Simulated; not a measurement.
# BSiH (singlet): RKS PBE0, RPA-PBE over a scan of the distance B2–H3, 6-31G

How well do these functionals follow the top wave-function level for BSiH (singlet) over a scan of the distance B2–H3?

Method: 6-31G, all electrons in the functionals, frozen cores in the correlation of double hybrids and RPA; program: unnamed code, Gaussian basis.

The runs, in order: RKS PBE0, RPA-PBE, at 0.959 Å; 1.070 Å; 1.186 Å; 1.287 Å; 1.411 Å; 1.663 Å; 1.913 Å; 2.249 Å; 2.578 Å; 3.224 Å; 4.007 Å.

20 further runs of the same task are left out: 2 for a known fault of the program, 16 that didn't finish, 2 set aside as unsound or not needed.

## 1. What is computed

The geometry derives from a PBE0/def2-TZVP stationary point (not a proven minimum). One bond is set to the value named and the two fragments are kept rigid.

3 atoms, charge 0, spin multiplicity 1.

Atoms are counted from 1 here; the program's logs count them from 0.

Bond lengths: Si1–B2 1.895 Å, B2–H3 1.186 Å. Angles: Si1–B2–H3 180.0°.

No dispersion term is added.

The geometry shown and the zero of energy belong to the point 1.186 Å. The yardstick, FCI, and other wave-function levels (R restricted, U unrestricted, valence and pair active spaces) come from earlier runs.

## 2. RKS PBE0, 0.959 Å

The input, in.yaml:

```yaml
crystal:
  periodic: [false, false, false]
  atoms:
    - {symbol: Si, position_ang: [0.000000, 0.000000, 1.583099]}
    - {symbol: B, position_ang: [0.000000, 0.000000, -0.312049]}
    - {symbol: H, position_ang: [0.000000, 0.000000, -1.271049]}
basis:
  gaussian: {orbitals: 6-31G}
hamiltonian: {xc: {name: PBE0}}
```

On the command line:

```sh
$ dft run in.yaml --threads 1 --pin off --events-out ev --progress --plain --max-ram 2393MiB
```

Standard output:

```text
Functional definition: PBE0
  name "PBE0"
  cite "Adamo & Barone, J. Chem. Phys. 110, 6158 (1999) doi:10.1063/1.478522"
  cite "Perdew, Burke & Ernzerhof, Phys. Rev. Lett. 77, 3865 (1996) doi:10.1103/PhysRevLett.77.3865"
  parent pbe
  parameter a = 0.25
  parameter kappa = 0.804
  parameter beta = 0.06672455060314922
  exchange = (1 - a)*pbe_x(kappa = kappa, mu = beta*pi^2/3) + a*exact_x
  correlation = pbe_c(beta = beta)
298 factors; integrals over basis functions are off by at most 1.3e-4 eV
mean field evaluation 1: about -8558.1746 eV, gradient 1.4e1 eV
mean field evaluation 2: about -8557.3542 eV, gradient 1.8e1 eV
mean field evaluation 4: about -8558.9640 eV, gradient 1.8e-1 eV
mean field evaluation 8: about -8558.9594 eV, gradient 2.6e-3 eV
mean field -8558.95936406 eV, -314.5359551583 hartree, gradient 4.9e-5 eV, S^2 0.000000; 0 other end points of the search recorded, 0 dependent functions left out
reference -8558.95938173 eV, -314.5359558077 hartree; 10, 10 occupied and 14, 14 virtual orbitals, 298 factors
Total energy: -8558.95938173 eV, -314.5359558077 hartree
```

Wall time 0.33 s (1 thread of Arm Neoverse V2, shared host).

## 3. RKS PBE0, 1.070 Å

The input, in.yaml:

```yaml
crystal:
  periodic: [false, false, false]
  atoms:
    - {symbol: Si, position_ang: [0.000000, 0.000000, 1.620099]}
    - {symbol: B, position_ang: [0.000000, 0.000000, -0.275049]}
    - {symbol: H, position_ang: [0.000000, 0.000000, -1.345049]}
basis:
  gaussian: {orbitals: 6-31G}
hamiltonian: {xc: {name: PBE0}}
```

Same command.

Standard output:

```text
Functional definition: PBE0
  name "PBE0"
  cite "Adamo & Barone, J. Chem. Phys. 110, 6158 (1999) doi:10.1063/1.478522"
  cite "Perdew, Burke & Ernzerhof, Phys. Rev. Lett. 77, 3865 (1996) doi:10.1103/PhysRevLett.77.3865"
  parent pbe
  parameter a = 0.25
  parameter kappa = 0.804
  parameter beta = 0.06672455060314922
  exchange = (1 - a)*pbe_x(kappa = kappa, mu = beta*pi^2/3) + a*exact_x
  correlation = pbe_c(beta = beta)
298 factors; integrals over basis functions are off by at most 2.0e-4 eV
mean field evaluation 1: about -8559.2681 eV, gradient 1.1e1 eV
mean field evaluation 2: about -8558.8268 eV, gradient 1.4e1 eV
mean field evaluation 4: about -8559.7616 eV, gradient 1.6e-1 eV
mean field evaluation 8: about -8559.7571 eV, gradient 1.4e-3 eV
mean field -8559.75707506 eV, -314.5652704967 hartree, gradient 6.4e-6 eV, S^2 0.000000; 0 other end points of the search recorded, 0 dependent functions left out
reference -8559.75709284 eV, -314.5652711501 hartree; 10, 10 occupied and 14, 14 virtual orbitals, 298 factors
Total energy: -8559.75709284 eV, -314.5652711501 hartree
```

Run time: 0.33 s. Hardware: 1 thread of Arm Neoverse V2, shared host.

## 4. RKS PBE0, 1.186 Å

The input, in.yaml:

```yaml
crystal:
  periodic: [false, false, false]
  atoms:
    - {symbol: Si, position_ang: [0.000000, 0.000000, 1.658754]}
    - {symbol: B, position_ang: [0.000000, 0.000000, -0.236394]}
    - {symbol: H, position_ang: [0.000000, 0.000000, -1.422360]}
basis:
  gaussian: {orbitals: 6-31G}
hamiltonian: {xc: {name: PBE0}}
```

Launched as before.

Standard output:

```text
Functional definition: PBE0
  name "PBE0"
  cite "Adamo & Barone, J. Chem. Phys. 110, 6158 (1999) doi:10.1063/1.478522"
  cite "Perdew, Burke & Ernzerhof, Phys. Rev. Lett. 77, 3865 (1996) doi:10.1103/PhysRevLett.77.3865"
  parent pbe
  parameter a = 0.25
  parameter kappa = 0.804
  parameter beta = 0.06672455060314922
  exchange = (1 - a)*pbe_x(kappa = kappa, mu = beta*pi^2/3) + a*exact_x
  correlation = pbe_c(beta = beta)
298 factors; integrals over basis functions are off by at most 2.5e-4 eV
mean field evaluation 1: about -8559.6666 eV, gradient 8.7e0 eV
mean field evaluation 2: about -8559.4662 eV, gradient 1.1e1 eV
mean field evaluation 4: about -8559.9797 eV, gradient 1.7e-1 eV
mean field evaluation 8: about -8559.9760 eV, gradient 2.0e-3 eV
mean field -8559.97595827 eV, -314.5733143065 hartree, gradient 6.6e-5 eV, S^2 0.000000; 0 other end points of the search recorded, 0 dependent functions left out
reference -8559.97597609 eV, -314.5733149613 hartree; 10, 10 occupied and 14, 14 virtual orbitals, 298 factors
Total energy: -8559.97597609 eV, -314.5733149613 hartree
```

It took 0.33 s on 1 thread of Arm Neoverse V2, shared host.

## 5. RKS PBE0, 1.287 Å

The input, in.yaml:

```yaml
crystal:
  periodic: [false, false, false]
  atoms:
    - {symbol: Si, position_ang: [0.000000, 0.000000, 1.692432]}
    - {symbol: B, position_ang: [0.000000, 0.000000, -0.202716]}
    - {symbol: H, position_ang: [0.000000, 0.000000, -1.489716]}
basis:
  gaussian: {orbitals: 6-31G}
hamiltonian: {xc: {name: PBE0}}
```

Launched as before.

Standard output:

```text
Functional definition: PBE0
  name "PBE0"
  cite "Adamo & Barone, J. Chem. Phys. 110, 6158 (1999) doi:10.1063/1.478522"
  cite "Perdew, Burke & Ernzerhof, Phys. Rev. Lett. 77, 3865 (1996) doi:10.1103/PhysRevLett.77.3865"
  parent pbe
  parameter a = 0.25
  parameter kappa = 0.804
  parameter beta = 0.06672455060314922
  exchange = (1 - a)*pbe_x(kappa = kappa, mu = beta*pi^2/3) + a*exact_x
  correlation = pbe_c(beta = beta)
298 factors; integrals over basis functions are off by at most 2.9e-4 eV
mean field evaluation 1: about -8559.6513 eV, gradient 7.3e0 eV
mean field evaluation 2: about -8559.5719 eV, gradient 8.1e0 eV
mean field evaluation 4: about -8559.8727 eV, gradient 1.9e-1 eV
mean field evaluation 8: about -8559.8695 eV, gradient 2.8e-3 eV
mean field -8559.86953498 eV, -314.5694033225 hartree, gradient 2.3e-6 eV, S^2 0.000000; 0 other end points of the search recorded, 0 dependent functions left out
reference -8559.86955283 eV, -314.5694039785 hartree; 10, 10 occupied and 14, 14 virtual orbitals, 298 factors
Total energy: -8559.86955283 eV, -314.5694039785 hartree
```

Run time: 0.33 s. Hardware: 1 thread of Arm Neoverse V2, shared host.

From 1.186 Å: +0.106 eV.

## 6. RKS PBE0, 1.411 Å

The input, in.yaml:

```yaml
crystal:
  periodic: [false, false, false]
  atoms:
    - {symbol: Si, position_ang: [0.000000, 0.000000, 1.733765]}
    - {symbol: B, position_ang: [0.000000, 0.000000, -0.161383]}
    - {symbol: H, position_ang: [0.000000, 0.000000, -1.572383]}
basis:
  gaussian: {orbitals: 6-31G}
hamiltonian: {xc: {name: PBE0}}
```

The command is unchanged.

Standard output:

```text
Functional definition: PBE0
  name "PBE0"
  cite "Adamo & Barone, J. Chem. Phys. 110, 6158 (1999) doi:10.1063/1.478522"
  cite "Perdew, Burke & Ernzerhof, Phys. Rev. Lett. 77, 3865 (1996) doi:10.1103/PhysRevLett.77.3865"
  parent pbe
  parameter a = 0.25
  parameter kappa = 0.804
  parameter beta = 0.06672455060314922
  exchange = (1 - a)*pbe_x(kappa = kappa, mu = beta*pi^2/3) + a*exact_x
  correlation = pbe_c(beta = beta)
298 factors; integrals over basis functions are off by at most 3.0e-4 eV
mean field evaluation 1: about -8559.3769 eV, gradient 6.0e0 eV
mean field evaluation 2: about -8559.3755 eV, gradient 5.9e0 eV
mean field evaluation 4: about -8559.5337 eV, gradient 2.2e-1 eV
mean field evaluation 8: about -8559.5308 eV, gradient 3.7e-3 eV
mean field -8559.53076081 eV, -314.5569536014 hartree, gradient 4.7e-6 eV, S^2 0.000000; 0 other end points of the search recorded, 0 dependent functions left out
reference -8559.53077880 eV, -314.5569542627 hartree; 10, 10 occupied and 14, 14 virtual orbitals, 298 factors
Total energy: -8559.53077880 eV, -314.5569542627 hartree
```

Wall time 0.3 s (1 thread of Arm Neoverse V2, shared host).

From 1.186 Å: +0.445 eV.

## 7. RKS PBE0, 1.663 Å

The input, in.yaml:

```yaml
crystal:
  periodic: [false, false, false]
  atoms:
    - {symbol: Si, position_ang: [0.000000, 0.000000, 1.817765]}
    - {symbol: B, position_ang: [0.000000, 0.000000, -0.077383]}
    - {symbol: H, position_ang: [0.000000, 0.000000, -1.740383]}
basis:
  gaussian: {orbitals: 6-31G}
hamiltonian: {xc: {name: PBE0}}
```

Same command.

Standard output:

```text
Functional definition: PBE0
  name "PBE0"
  cite "Adamo & Barone, J. Chem. Phys. 110, 6158 (1999) doi:10.1063/1.478522"
  cite "Perdew, Burke & Ernzerhof, Phys. Rev. Lett. 77, 3865 (1996) doi:10.1103/PhysRevLett.77.3865"
  parent pbe
  parameter a = 0.25
  parameter kappa = 0.804
  parameter beta = 0.06672455060314922
  exchange = (1 - a)*pbe_x(kappa = kappa, mu = beta*pi^2/3) + a*exact_x
  correlation = pbe_c(beta = beta)
298 factors; integrals over basis functions are off by at most 2.8e-4 eV
mean field evaluation 1: about -8558.4614 eV, gradient 4.5e0 eV
mean field evaluation 2: about -8558.5088 eV, gradient 3.3e0 eV
mean field evaluation 4: about -8558.5597 eV, gradient 2.7e-1 eV
mean field evaluation 8: about -8558.5576 eV, gradient 5.5e-3 eV
mean field -8558.55762093 eV, -314.5211913705 hartree, gradient 8.1e-5 eV, S^2 0.000000; 0 other end points of the search recorded, 0 dependent functions left out
reference -8558.55763970 eV, -314.5211920601 hartree; 10, 10 occupied and 14, 14 virtual orbitals, 298 factors
Total energy: -8558.55763970 eV, -314.5211920601 hartree
```

It took 0.33 s on 1 thread of Arm Neoverse V2, shared host.

From 1.186 Å: +1.418 eV.

## 8. RKS PBE0, 1.913 Å

The input, in.yaml:

```yaml
crystal:
  periodic: [false, false, false]
  atoms:
    - {symbol: Si, position_ang: [0.000000, 0.000000, -1.901099]}
    - {symbol: B, position_ang: [0.000000, 0.000000, -0.005951]}
    - {symbol: H, position_ang: [0.000000, 0.000000, 1.907049]}
basis:
  gaussian: {orbitals: 6-31G}
hamiltonian: {xc: {name: PBE0}}
```

Same command.

Standard output:

```text
Functional definition: PBE0
  name "PBE0"
  cite "Adamo & Barone, J. Chem. Phys. 110, 6158 (1999) doi:10.1063/1.478522"
  cite "Perdew, Burke & Ernzerhof, Phys. Rev. Lett. 77, 3865 (1996) doi:10.1103/PhysRevLett.77.3865"
  parent pbe
  parameter a = 0.25
  parameter kappa = 0.804
  parameter beta = 0.06672455060314922
  exchange = (1 - a)*pbe_x(kappa = kappa, mu = beta*pi^2/3) + a*exact_x
  correlation = pbe_c(beta = beta)
298 factors; integrals over basis functions are off by at most 2.2e-4 eV
mean field evaluation 1: about -8557.4709 eV, gradient 3.7e0 eV
mean field evaluation 2: about -8557.5285 eV, gradient 2.0e0 eV
mean field evaluation 4: about -8557.5487 eV, gradient 1.2e-1 eV
mean field evaluation 8: about -8557.5464 eV, gradient 9.8e-3 eV
mean field -8557.54642683 eV, -314.4840306727 hartree, gradient 3.0e-6 eV, S^2 0.000000; 0 other end points of the search recorded, 0 dependent functions left out
reference -8557.54644622 eV, -314.4840313854 hartree; 10, 10 occupied and 14, 14 virtual orbitals, 298 factors
Total energy: -8557.54644622 eV, -314.4840313854 hartree
```

Wall time 0.3 s (1 thread of Arm Neoverse V2, shared host).

From 1.186 Å: +2.430 eV.

## 9. RKS PBE0, 2.249 Å

The input, in.yaml:

```yaml
crystal:
  periodic: [false, false, false]
  atoms:
    - {symbol: Si, position_ang: [0.000000, 0.000000, -2.013099]}
    - {symbol: B, position_ang: [0.000000, 0.000000, -0.117951]}
    - {symbol: H, position_ang: [0.000000, 0.000000, 2.131049]}
basis:
  gaussian: {orbitals: 6-31G}
hamiltonian: {xc: {name: PBE0}}
```

Same command.

Standard output:

```text
Functional definition: PBE0
  name "PBE0"
  cite "Adamo & Barone, J. Chem. Phys. 110, 6158 (1999) doi:10.1063/1.478522"
  cite "Perdew, Burke & Ernzerhof, Phys. Rev. Lett. 77, 3865 (1996) doi:10.1103/PhysRevLett.77.3865"
  parent pbe
  parameter a = 0.25
  parameter kappa = 0.804
  parameter beta = 0.06672455060314922
  exchange = (1 - a)*pbe_x(kappa = kappa, mu = beta*pi^2/3) + a*exact_x
  correlation = pbe_c(beta = beta)
298 factors; integrals over basis functions are off by at most 1.0e-4 eV
mean field evaluation 1: about -8556.2490 eV, gradient 3.6e0 eV
mean field evaluation 2: about -8556.2638 eV, gradient 3.5e0 eV
mean field evaluation 4: about -8556.3546 eV, gradient 3.3e-1 eV
mean field evaluation 8: about -8556.3535 eV, gradient 3.6e-3 eV
mean field -8556.35347283 eV, -314.4401904220 hartree, gradient 8.8e-6 eV, S^2 0.000000; 0 other end points of the search recorded, 0 dependent functions left out
reference -8556.35349280 eV, -314.4401911557 hartree; 10, 10 occupied and 14, 14 virtual orbitals, 298 factors
Total energy: -8556.35349280 eV, -314.4401911557 hartree
```

Run time: 0.3 s. Hardware: 1 thread of Arm Neoverse V2, shared host.

From 1.186 Å: +3.622 eV.

## 10. RKS PBE0, 2.578 Å

The input, in.yaml:

```yaml
crystal:
  periodic: [false, false, false]
  atoms:
    - {symbol: Si, position_ang: [0.000000, 0.000000, -2.122765]}
    - {symbol: B, position_ang: [0.000000, 0.000000, -0.227617]}
    - {symbol: H, position_ang: [0.000000, 0.000000, 2.350383]}
basis:
  gaussian: {orbitals: 6-31G}
hamiltonian: {xc: {name: PBE0}}
```

The command is unchanged.

Standard output:

```text
Functional definition: PBE0
  name "PBE0"
  cite "Adamo & Barone, J. Chem. Phys. 110, 6158 (1999) doi:10.1063/1.478522"
  cite "Perdew, Burke & Ernzerhof, Phys. Rev. Lett. 77, 3865 (1996) doi:10.1103/PhysRevLett.77.3865"
  parent pbe
  parameter a = 0.25
  parameter kappa = 0.804
  parameter beta = 0.06672455060314922
  exchange = (1 - a)*pbe_x(kappa = kappa, mu = beta*pi^2/3) + a*exact_x
  correlation = pbe_c(beta = beta)
298 factors; integrals over basis functions are off by at most 1.0e-4 eV
mean field evaluation 1: about -8555.1409 eV, gradient 5.8e0 eV
mean field evaluation 2: about -8554.1110 eV, gradient 1.3e1 eV
mean field evaluation 4: about -8555.4122 eV, gradient 2.0e0 eV
mean field evaluation 8: about -8555.4299 eV, gradient 2.4e-2 eV
mean field -8555.42991480 eV, -314.4062502901 hartree, gradient 4.4e-5 eV, S^2 0.000000; 0 other end points of the search recorded, 0 dependent functions left out
reference -8555.42993555 eV, -314.4062510529 hartree; 10, 10 occupied and 14, 14 virtual orbitals, 298 factors
Total energy: -8555.42993555 eV, -314.4062510529 hartree
```

It took 0.3 s on 1 thread of Arm Neoverse V2, shared host.

From 1.186 Å: +4.546 eV.

## 11. RKS PBE0, 3.224 Å

The input, in.yaml:

```yaml
crystal:
  periodic: [false, false, false]
  atoms:
    - {symbol: Si, position_ang: [0.000000, 0.000000, -2.338099]}
    - {symbol: B, position_ang: [0.000000, 0.000000, -0.442951]}
    - {symbol: H, position_ang: [0.000000, 0.000000, 2.781049]}
basis:
  gaussian: {orbitals: 6-31G}
hamiltonian: {xc: {name: PBE0}}
```

The command is unchanged.

Standard output (excerpt; [...] marks lines left out):

```text
Functional definition: PBE0
  name "PBE0"
  cite "Adamo & Barone, J. Chem. Phys. 110, 6158 (1999) doi:10.1063/1.478522"
  cite "Perdew, Burke & Ernzerhof, Phys. Rev. Lett. 77, 3865 (1996) doi:10.1103/PhysRevLett.77.3865"
  parent pbe
[...]
298 factors; integrals over basis functions are off by at most 1.8e-4 eV
[...]
mean field -8554.22854055 eV, -314.3621006009 hartree, gradient 4.0e-6 eV, S^2 0.000000; 4 other end points of the search recorded, 0 dependent functions left out
reference -8554.22856251 eV, -314.3621014080 hartree; 10, 10 occupied and 14, 14 virtual orbitals, 298 factors
Total energy: -8554.22856251 eV, -314.3621014080 hartree
```

It took 0.78 s on 1 thread of Arm Neoverse V2, shared host.

From 1.186 Å: +5.747 eV.

## 12. RKS PBE0, 4.007 Å

The input, in.yaml:

```yaml
crystal:
  periodic: [false, false, false]
  atoms:
    - {symbol: Si, position_ang: [0.000000, 0.000000, -2.599099]}
    - {symbol: B, position_ang: [0.000000, 0.000000, -0.703951]}
    - {symbol: H, position_ang: [0.000000, 0.000000, 3.303049]}
basis:
  gaussian: {orbitals: 6-31G}
hamiltonian: {xc: {name: PBE0}}
```

The command is unchanged.

Standard output (excerpt; [...] marks lines left out):

```text
Functional definition: PBE0
  name "PBE0"
  cite "Adamo & Barone, J. Chem. Phys. 110, 6158 (1999) doi:10.1063/1.478522"
  cite "Perdew, Burke & Ernzerhof, Phys. Rev. Lett. 77, 3865 (1996) doi:10.1103/PhysRevLett.77.3865"
  parent pbe
[...]
298 factors; integrals over basis functions are off by at most 2.5e-4 eV
[...]
mean field -8553.51375404 eV, -314.3358326812 hartree, gradient 1.3e-5 eV, S^2 0.000000; 8 other end points of the search recorded, 0 dependent functions left out
reference -8553.51377691 eV, -314.3358335216 hartree; 10, 10 occupied and 14, 14 virtual orbitals, 298 factors
Total energy: -8553.51377691 eV, -314.3358335216 hartree
```

Run time: 1.2 s. Hardware: 1 thread of Arm Neoverse V2, shared host.

From 1.186 Å: +6.462 eV.

## 13. RPA-PBE, 0.959 Å

The input, in.yaml:

```yaml
crystal:
  periodic: [false, false, false]
  atoms:
    - {symbol: Si, position_ang: [0.000000, 0.000000, 1.583099]}
    - {symbol: B, position_ang: [0.000000, 0.000000, -0.312049]}
    - {symbol: H, position_ang: [0.000000, 0.000000, -1.271049]}
basis:
  gaussian: {orbitals: 6-31G}
magnetization: {spin_polarized: true, initial_magnetization: 0}
hamiltonian: {xc: {name: PBE}}
correlation: {method: rpa, electrons: outside_noble_gas}
```

The command is unchanged.

Standard output (excerpt; [...] marks lines left out):

```text
Functional definition: PBE
  name "PBE"
  cite "Perdew, Burke & Ernzerhof, Phys. Rev. Lett. 77, 3865 (1996) doi:10.1103/PhysRevLett.77.3865"
  parent pbe
[...]
298 factors; integrals over basis functions are off by at most 1.3e-4 eV
[...]
mean field -8558.78425176 eV, -314.5295199000 hartree, gradient 1.2e-6 eV, S^2 1.000000; 13 other end points of the search recorded, 0 dependent functions left out
6 core orbitals not correlated: weight in the atoms' cores, before any rotation towards them, 1.000 or more for the frozen orbitals, at most 0.000 for the correlated occupied ones
reference -8543.79116428 eV, -313.9785340976 hartree; 4, 4 occupied and 14, 14 virtual orbitals, 298 factors
Total energy: -8548.41753648 eV, -314.1485501402 hartree
```

It took 4.2 s on 1 thread of Arm Neoverse V2, shared host.

From the report: ⟨S²⟩ of the determinant 1.000 (pure singlet: 0.00). The determinant is far from a pure spin state, so its energy mixes those of several spin states (harmless only where they are near-degenerate, as at dissociation).

## 14. RPA-PBE, 1.070 Å

The input, in.yaml:

```yaml
crystal:
  periodic: [false, false, false]
  atoms:
    - {symbol: Si, position_ang: [0.000000, 0.000000, 1.620099]}
    - {symbol: B, position_ang: [0.000000, 0.000000, -0.275049]}
    - {symbol: H, position_ang: [0.000000, 0.000000, -1.345049]}
basis:
  gaussian: {orbitals: 6-31G}
magnetization: {spin_polarized: true, initial_magnetization: 0}
hamiltonian: {xc: {name: PBE}}
correlation: {method: rpa, electrons: outside_noble_gas}
```

The command is unchanged.

Standard output (excerpt; [...] marks lines left out):

```text
Functional definition: PBE
  name "PBE"
  cite "Perdew, Burke & Ernzerhof, Phys. Rev. Lett. 77, 3865 (1996) doi:10.1103/PhysRevLett.77.3865"
  parent pbe
[...]
298 factors; integrals over basis functions are off by at most 2.0e-4 eV
[...]
mean field -8559.60023594 eV, -314.5595067655 hartree, gradient 1.3e-6 eV, S^2 1.000000; 15 other end points of the search recorded, 0 dependent functions left out
6 core orbitals not correlated: weight in the atoms' cores, before any rotation towards them, 1.000 or more for the frozen orbitals, at most 0.000 for the correlated occupied ones
reference -8544.56152656 eV, -314.0068443891 hartree; 4, 4 occupied and 14, 14 virtual orbitals, 298 factors
Total energy: -8549.26333450 eV, -314.1796326439 hartree
```

Wall time 4.3 s (1 thread of Arm Neoverse V2, shared host).

From the report: ⟨S²⟩ of the determinant 1.000 (pure singlet: 0.00). The determinant is far from a pure spin state, so its energy mixes those of several spin states (harmless only where they are near-degenerate, as at dissociation).

## 15. RPA-PBE, 1.186 Å

The input, in.yaml:

```yaml
crystal:
  periodic: [false, false, false]
  atoms:
    - {symbol: Si, position_ang: [0.000000, 0.000000, 1.658754]}
    - {symbol: B, position_ang: [0.000000, 0.000000, -0.236394]}
    - {symbol: H, position_ang: [0.000000, 0.000000, -1.422360]}
basis:
  gaussian: {orbitals: 6-31G}
magnetization: {spin_polarized: true, initial_magnetization: 0}
hamiltonian: {xc: {name: PBE}}
correlation: {method: rpa, electrons: outside_noble_gas}
```

Same command.

Standard output (excerpt; [...] marks lines left out):

```text
Functional definition: PBE
  name "PBE"
  cite "Perdew, Burke & Ernzerhof, Phys. Rev. Lett. 77, 3865 (1996) doi:10.1103/PhysRevLett.77.3865"
  parent pbe
[...]
298 factors; integrals over basis functions are off by at most 2.5e-4 eV
[...]
mean field -8559.84364192 eV, -314.5684517702 hartree, gradient 1.9e-6 eV, S^2 1.000000; 12 other end points of the search recorded, 0 dependent functions left out
6 core orbitals not correlated: weight in the atoms' cores, before any rotation towards them, 1.000 or more for the frozen orbitals, at most 0.000 for the correlated occupied ones
reference -8544.73752975 eV, -314.0133123872 hartree; 4, 4 occupied and 14, 14 virtual orbitals, 298 factors
Total energy: -8549.52828916 eV, -314.1893695481 hartree
```

Wall time 4.2 s (1 thread of Arm Neoverse V2, shared host).

From the report: ⟨S²⟩ of the determinant 1.000 (pure singlet: 0.00). The determinant is far from a pure spin state, so its energy mixes those of several spin states (harmless only where they are near-degenerate, as at dissociation).

(Continued in part 2 of 2.)
